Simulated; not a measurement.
YN: computed property card

YN:
```cif
data_N4Y4
_chemical_formula_sum 'Y4 N4'
_space_group_name_H-M_alt 'Fm-3m'
_space_group_IT_number 225
_space_group_name_Hall '-F 4 2 3'
_cell_length_a 4.85617
_cell_length_b 4.85617
_cell_length_c 4.85617
_cell_angle_alpha 90.000
_cell_angle_beta 90.000
_cell_angle_gamma 90.000
loop_
_atom_site_label
_atom_site_type_symbol
_atom_site_symmetry_multiplicity
_atom_site_Wyckoff_symbol
_atom_site_fract_x
_atom_site_fract_y
_atom_site_fract_z
_atom_site_occupancy
Y1 Y 4 a 0.00000 0.00000 0.00000 1
N1 N 4 b 0.50000 0.50000 0.50000 1
```
(The calculation used a cell of 2 atoms; values per cell refer to that cell.)

Space group Fm-3m (No. 225), rock salt; conventional cell a = b = c = 4.8562 Å, α = β = γ = 90.00°.

Method: DFT-PBEsol with PAW potentials. Geometry: relaxed at this level of theory. Other levels are named where they apply.

### Cell and energy

```
Property                                                       Value
-----------------------------------------------------  -------------
Volume per atom                                             14.31 Å³
Density                                                   5.97 g/cm³
Formation energy from the elements (no fitted shifts)  -1.84 eV/atom
```

### Electronic structure

```
Item                                                                                             Result
--------------------------------------------  ---------------------------------------------------------
Band gap                                                                             0.07 eV (indirect)
Valence-band maximum                                                                               at Γ
Conduction-band minimum                                                     at X (3 equivalent valleys)
Smallest direct gap on the standard path                                                        0.45 eV
Electron effective mass                                         0.084, 0.084, 1.3 mₑ (principal values)
Hole effective mass, band 1 of 3 at the edge  0.99 along [100], 0.99 along [110], 0.47 along [111] (mₑ)
Hole effective mass, band 2 of 3 at the edge  0.99 along [100], 0.38 along [110], 0.47 along [111] (mₑ)
Hole effective mass, band 3 of 3 at the edge  0.16 along [100], 0.22 along [110], 0.25 along [111] (mₑ)
HSE06 gap on the PBEsol cell                                                                    1.05 eV
```

### Mechanics

```
Property                                                                       Value
--------------------------------------------  --------------------------------------
Bulk modulus (Birch–Murnaghan fit)                                           171 GPa
Pressure derivative B′                                                           4.2
Elastic constants (relaxed ions, GPa)               C11 = 349, C12 = 83.0, C44 = 127
Mechanical stability                          stable (all eigenvalues of C positive)
Hill bulk and shear moduli                                           172 and 129 GPa
Young's modulus                                                              310 GPa
Poisson's ratio                                                                 0.20
Debye temperature from the elastic constants                                   629 K
```

### Phonons

```
Item                                                                      Result
--------------------------------------------------  ----------------------------
Highest zone-centre frequency (without LO–TO term)                     155 cm^-1
Zone-centre stability                                     no imaginary mode at Γ
Dynamical stability on the path                     stable (no imaginary branch)
Zero-point energy                                                  54.4 meV/atom
Vibrational entropy at 300 K                             21.5 J/(K·mol of atoms)
```

Measured values beside these (the calculation is for a static lattice, so differences also hold thermal and zero-point effects unless the basis says static lattice):

| quantity | measured | PBEsol | basis and source |
|---|---|---|---|
| a (Å) | 4.877 | 4.856 | temperature not stated; as given in G. Soto, M.G. Moreno-Armenta, A. Reyes-Serrato, Computational Materials Science (2007), arXiv:cond-mat/0703568 |
| ΔH_f (eV/atom) | -1.55 | -1.84 | room temperature; 298 K; as given in Rico Friedrich, Stefano Curtarolo, The Journal of Chemical Physics (2024), arXiv:2310.18187 |

The cell was relaxed with PBEsol under the symmetry of its start. The run is not spin-polarised. The references are the lowest solids computed at this level, not always the standard phases (solids in place of the gases). Spin–orbit coupling is left out wherever it is not named.

Potentials: the later of the program's two PAW sets.
